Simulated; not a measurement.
# AlO+ (quintet): one geometry, many settings

What do other methods and options give for AlO+ (quintet) at this geometry, and how long do they take?

Program: an electronic-structure code, Gaussian basis. Level of theory: the settings change from run to run. These are calculated values, not measurements.

23 further runs of the same task are left out: 8 for a known fault of the program, 4 that didn't finish, 11 set aside as unsound or not needed.

## (1) The geometry

The geometry is a PBE0/def2-TZVP stationary point (not a proven minimum) of the parent state, kept for this charge and spin.

2 atoms, charge 1, spin multiplicity 5.

Atoms are counted from 1 here; the program's logs count them from 0.

Bond lengths: Al1–O2 1.784 Å.

Geometry (Å):

```xyz
2
charge 1, multiplicity 5
Al    0.0000    0.0000    0.0000
O     0.0000    0.0000    1.7841
```

## (2) CASCI(4,8)/6-31G

Contents of in.yaml:

```yaml
crystal:
  periodic: [false, false, false]
  atoms:
    - {symbol: Al, position_ang: [0.000000, 0.000000, 0.000000]}
    - {symbol: O, position_ang: [0.000000, 0.000000, 1.784100]}
basis:
  gaussian: {orbitals: 6-31G}
total_charge: 1
magnetization: {spin_polarized: false, initial_magnetization: 4}
correlation: {active_space: {window: {electrons: 4, orbitals: 8}, fixed_orbitals: true}}
output: {forces: true}
```

Launch:

```
$ dft run in.yaml --threads 1 --pin off --events-out ev --progress --plain --max-ram 2393MiB
```

The log of the run:

```text
Functional definition: HF
  name "HF"
  cite "Fock, Z. Phys. 61, 126 (1930) doi:10.1007/BF01340294"
  parent pbe
  exchange = exact_x
  correlation = 0
213 factors; integrals over basis functions are off by at most 1.6e-4 eV
mean field evaluation 1: about -8605.1702 eV, gradient 1.2e1 eV
mean field evaluation 2: about -8605.3078 eV, gradient 1.2e1 eV
mean field evaluation 4: about -8606.1399 eV, gradient 1.3e0 eV
mean field evaluation 8: about -8606.1461 eV, gradient 1.2e-1 eV
mean field evaluation 16: about -8605.3810 eV, gradient 6.2e0 eV
mean field evaluation 32: about -8606.0564 eV, gradient 1.1e0 eV
mean field evaluation 64: about -8605.1552 eV, gradient 6.9e-1 eV
mean field -8606.14622849 eV, -316.2700404416 hartree, gradient 1.3e-6 eV, S^2 6.000000; 8 other end points of the search recorded, 0 dependent functions left out
reference -8606.14622849 eV, -316.2700404416 hartree; 12, 8 occupied and 10, 14 virtual orbitals, 213 factors
state -8606.15755409 eV, -316.2704566496 hartree
the calculation of the forces begins
Total energy: -8606.15755409 eV, -316.2704566496 hartree
Atom 0 at     0.000000     0.000000     0.000000 Å, force    -0.000000    -0.000000    -6.748749 eV/Å
Atom 1 at     0.000000     0.000000     1.784100 Å, force     0.000000     0.000000     6.748749 eV/Å
Dipole moment:    -0.000000     0.000000    -0.185342 e Å
```

It took 0.57 s on 1 thread of Intel Xeon at 2.50GHz, shared host.

From the report: 20 determinants; active occupations 1.00, 1.00, 1.00, 1.00, 0.00, 0.00, 0.00, 0.00.

## (3) MRCISD+Q(4,8)/6-31G*

Contents of in.yaml:

```yaml
crystal:
  periodic: [false, false, false]
  atoms:
    - {symbol: Al, position_ang: [0.000000, 0.000000, 0.000000]}
    - {symbol: O, position_ang: [0.000000, 0.000000, 1.784100]}
basis:
  gaussian: {orbitals: "6-31G*"}
total_charge: 1
magnetization: {spin_polarized: false, initial_magnetization: 4}
correlation: {method: fic_mrcisd_q, electrons: outside_noble_gas, active_space: {window: {electrons: 4, orbitals: 8}}}
```

Same command.

The log of the run, cut to the lines that bear on the results:

```text
Functional definition: HF
  name "HF"
  cite "Fock, Z. Phys. 61, 126 (1930) doi:10.1007/BF01340294"
  parent pbe
[...]
290 factors; integrals over basis functions are off by at most 9.1e-4 eV
[...]
mean field -8606.80761334 eV, -316.2943458866 hartree, gradient 8.6e-7 eV, S^2 6.000000; 6 other end points of the search recorded, 0 dependent functions left out
reference -8606.80761334 eV, -316.2943458866 hartree; 12, 8 occupied and 22, 26 virtual orbitals, 290 factors
state -8606.95638622 eV, -316.2998131892 hartree
contracted CI cycle   1: correlation 0.00000000 eV, 0.0000000000 hartree, residual 1.82e1 eV
contracted CI cycle   2: correlation -3.17265026 eV, -0.1165927465 hartree, residual 2.45e0 eV
contracted CI cycle   3: correlation -3.25998176 eV, -0.1198021201 hartree, residual 7.64e-1 eV
contracted CI cycle   4: correlation -3.27053206 eV, -0.1201898365 hartree, residual 2.91e-1 eV
contracted CI cycle   5: correlation -3.27218516 eV, -0.1202505867 hartree, residual 1.18e-1 eV
contracted CI cycle   6: correlation -3.27245903 eV, -0.1202606512 hartree, residual 5.00e-2 eV
contracted CI cycle   7: correlation -3.27251373 eV, -0.1202626615 hartree, residual 2.52e-2 eV
contracted CI cycle   8: correlation -3.27252751 eV, -0.1202631679 hartree, residual 1.17e-2 eV
contracted CI cycle   9: correlation -3.27253017 eV, -0.1202632656 hartree, residual 4.54e-3 eV
contracted CI cycle  10: correlation -3.27253051 eV, -0.1202632780 hartree, residual 1.56e-3 eV
contracted CI cycle  11: correlation -3.27253056 eV, -0.1202632798 hartree, residual 7.02e-4 eV
state -8606.95638622 eV, -316.2998131892 hartree; corrected -8610.36396838 eV, -316.4250395238 hartree
Total energy: -8610.36396838 eV, -316.4250395238 hartree
```

Wall time 8.5 s (1 thread of Intel Xeon at 2.50GHz, shared host).

From the report: 24 determinants; active occupations 1.00, 1.00, 1.00, 1.00, 0.00, 0.00, 0.00, 0.00.

## (4) BCCD on ROHF/6-31G

Contents of in.yaml:

```yaml
crystal:
  periodic: [false, false, false]
  atoms:
    - {symbol: Al, position_ang: [0.000000, 0.000000, 0.000000]}
    - {symbol: O, position_ang: [0.000000, 0.000000, 1.784100]}
basis:
  gaussian: {orbitals: 6-31G}
total_charge: 1
magnetization: {spin_polarized: false, initial_magnetization: 4}
correlation: {method: bccd, electrons: outside_noble_gas}
scf: {lower_state_search: light}
```

Same command.

The log of the run, cut to the lines that bear on the results:

```text
Functional definition: HF
  name "HF"
  cite "Fock, Z. Phys. 61, 126 (1930) doi:10.1007/BF01340294"
  parent pbe
[...]
213 factors; integrals over basis functions are off by at most 1.6e-4 eV
[...]
mean field -8606.14622849 eV, -316.2700404416 hartree, gradient 1.3e-6 eV, S^2 6.000000; 10 other end points of the search recorded, 0 dependent functions left out
[...]
determinant -8606.14622849 eV, -316.2700404416 hartree, with singles and doubles -8607.92882318 eV, -316.3355495881 hartree
determinant -8605.06144147 eV, -316.2301752538 hartree, with singles and doubles -8606.79509011 eV, -316.2938856662 hartree
determinant -8604.87946914 eV, -316.2234878940 hartree, with singles and doubles -8606.59248839 eV, -316.2864401905 hartree
determinant -8603.18990283 eV, -316.1613974775 hartree, with singles and doubles -8605.12074065 eV, -316.2323544584 hartree
6 core orbitals not correlated: weight in the atoms' cores, before any rotation towards them, 1.000 or more for the frozen orbitals, at most 0.000 for the correlated occupied ones
reference -8606.14622849 eV, -316.2700404416 hartree; 6, 2 occupied and 10, 14 virtual orbitals, 213 factors
second order -1.44444850 eV of doubles, -0.05093465 eV of singles
cycle   1  -1.78137905 eV  change    1.2e-3 eV  update   4.2e-3
[...]
cycle   9  -1.77960608 eV  change    3.0e-6 eV  update   6.1e-6
Total energy: -8607.92583457 eV, -316.3354397587 hartree
```

Run time: 2.2 s. Hardware: 1 thread of Intel Xeon at 2.50GHz, shared host.

From the report: correlation -1.7796 eV; largest double amplitude 0.04.

## (5) MRCISD+Q(relaxed)(14,9)/6-31G

Contents of in.yaml:

```yaml
crystal:
  periodic: [false, false, false]
  atoms:
    - {symbol: Al, position_ang: [0.000000, 0.000000, 0.000000]}
    - {symbol: O, position_ang: [0.000000, 0.000000, 1.784100]}
basis:
  gaussian: {orbitals: 6-31G, fitting: {mean_field: def2-universal-jkfit}}
total_charge: 1
magnetization: {spin_polarized: false, initial_magnetization: 4}
hamiltonian: {pseudopotentials: {relativity: scalar}}
correlation: {method: fic_mrcisd_q_relaxed, electrons: all, active_space: {window: {electrons: 14, orbitals: 9}, states: [{multiplicity: 5, weights: [0.5, 0.5]}]}}
```

The command is unchanged.

The log of the run, cut to the lines that bear on the results:

```text
Functional definition: HF
  name "HF"
  cite "Fock, Z. Phys. 61, 126 (1930) doi:10.1007/BF01340294"
  parent pbe
[...]
205 factors; integrals over basis functions are off by at most 3.0e-3 eV
[...]
mean field -8618.26407901 eV, -316.7153632344 hartree, gradient 6.1e-7 eV, S^2 6.000000; 8 other end points of the search recorded, 0 dependent functions left out
reference -8618.26407901 eV, -316.7153632344 hartree; 12, 8 occupied and 10, 14 virtual orbitals, 205 factors
state -8618.22732368 eV, -316.7140125009 hartree
state -8617.14079631 eV, -316.6740833567 hartree
contracted CI cycle   1: correlation 0.00000000 eV, 0.0000000000 hartree, residual 1.37e1 eV
contracted CI cycle   2: correlation -1.82636983 eV, -0.0671178533 hartree, residual 2.60e0 eV
contracted CI cycle   3: correlation -1.88226870 eV, -0.0691720988 hartree, residual 7.53e-1 eV
contracted CI cycle   4: correlation -1.88915171 eV, -0.0694250447 hartree, residual 2.51e-1 eV
[...]
contracted CI cycle   3: correlation -1.83606635 eV, -0.0674741940 hartree, residual 8.69e-1 eV
contracted CI cycle   4: correlation -1.84294566 eV, -0.0677270039 hartree, residual 2.98e-1 eV
contracted CI cycle   5: correlation -1.84442863 eV, -0.0677815018 hartree, residual 2.27e-1 eV
contracted CI cycle   6: correlation -1.84510417 eV, -0.0678063274 hartree, residual 1.14e-1 eV
contracted CI cycle   7: correlation -1.84529307 eV, -0.0678132696 hartree, residual 7.50e-2 eV
contracted CI cycle   8: correlation -1.84531848 eV, -0.0678142035 hartree, residual 2.41e-2 eV
contracted CI cycle   9: correlation -1.84532163 eV, -0.0678143193 hartree, residual 7.70e-3 eV
contracted CI cycle  10: correlation -1.84532193 eV, -0.0678143302 hartree, residual 1.74e-3 eV
state -8617.14079631 eV, -316.6740833567 hartree; corrected -8619.04473561 eV, -316.7440518355 hartree
WARN: 4 active orbitals are nearly empty or full. The corrections depend on them more than the energy does, and are more stable in an active space without them
Total energy: -8619.60708807 eV, -316.7647179072 hartree
Relativity: scalar
```

It took 15 s on 1 thread of Intel Xeon at 2.50GHz, shared host; peak memory 0.35 GiB.

From the report: 25 determinants; active occupations (of the averaged states) 2.00, 2.00, 2.00, 2.00, 1.50, 1.50, 1.00, 1.00, 1.00. The report marks this result as in doubt.

## (6) All runs side by side

Where basis and cores are those of an earlier FCI/6-31G run (-8607.9535 eV), and the state is the same kind, the miss against it is given. † marks a result that the program doubts.

```csv
level,correlated,functions,energy (eV),from FCI (meV),time
"CASCI(4,8)/6-31G",,22,-8606.1576,1796.0,0.57 s
"MRCISD+Q(4,8)/6-31G*",outside noble gas,34,-8610.3640,,8.5 s
BCCD on ROHF/6-31G,outside noble gas,22,-8607.9258,27.7,2.2 s
"MRCISD+Q(relaxed)(14,9)/6-31G (mean of several states, relativity set) †",all,22,-8619.6071,,15 s
```

## (7) What came out

| quantity | value |
| --- | --- |
| runs | 4 |
| quickest | CASCI(4,8)/6-31G, 0.57 s |
| slowest | MRCISD+Q(relaxed)(14,9)/6-31G (mean of several states, relativity set) †, 15 s |

What this shows: Total energies in different bases, with other cores or another treatment of relativity can't be set against each other. MRCISD+Q(relaxed)(14,9)/6-31G (mean of several states, relativity set) † took 25 times as long as CASCI(4,8)/6-31G; the jobs differ in more than the method. Hartree-Fock, CASSCF and CASCI lack dynamic correlation by design.
